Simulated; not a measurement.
With plane-wave PAW r²SCAN, TiAl3 in the tetragonal phase (I4/mmm; Al on 2b, Al on 4d, Ti on 2a) relaxes to a = 3.824 Å, c = 8.563 Å. Al on 2b has 12 nearest neighbours from 2.70 Å (cuboctahedral); Al on 4d has 12 nearest neighbours from 2.70 Å (cuboctahedral). Its formation energy from the elements is -0.43 eV/atom, with no fitted shifts.

Electronic character: metallic (no gap).

The bulk modulus is 115 GPa. Bader charges are Al -0.31 to -0.28, Ti +0.91 e.

Measured, for comparison: ΔH_f (eV/atom) -0.38 [room temperature; 298 K; as given in Amanda Wang, Ryan Kingsbury, Matthew McDermott et al., Scientific Reports (2021), doi:10.1038/s41598-021-94550-5] against -0.43. The calculation is for a static lattice.

Symmetry was held in the r²SCAN relaxation. No spin polarisation was allowed. Axis ratios of metals converge slowly with the k-mesh, so a and c are less sure than the volume. The references are the lowest solids computed at this level, not always the standard phases.

Potentials: the later of the program's two PAW sets.
